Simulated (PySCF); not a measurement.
A calculation on rock-salt LiF returned lattice constant a 4.009 Å, bulk modulus 73.9 GPa.

For reference: lattice constant a 3.972 Å (measured, static lattice: zero-point anharmonic expansion removed, our sources range from 3.964 to 3.974; as tabulated in Mejia-Rodriguez and Trickey (2018), arXiv:1807.09216); bulk modulus 76.3 GPa (measured, 0 K value with the zero-point phonon effect removed; as tabulated in Mejia-Rodriguez and Trickey (2018), arXiv:1807.09216).

**Question.** Which level of theory produced these numbers?
(A) MP2 (PySCF)
(B) PBE0 (PySCF)
(C) Hartree–Fock (PySCF)
(D) PBE (PySCF)

**Answer.** B, PBE0 (PySCF)

The others give: Hartree–Fock 3.982 Å, 79.3 GPa; MP2 4.033 Å, 67.7 GPa; PBE 4.066 Å, 66.4 GPa.

Unless a cell is named, each level is at its own relaxed cell (Hartree–Fock 7.89, MP2 8.20, PBE 8.40, PBE0 8.05 Å³/atom).
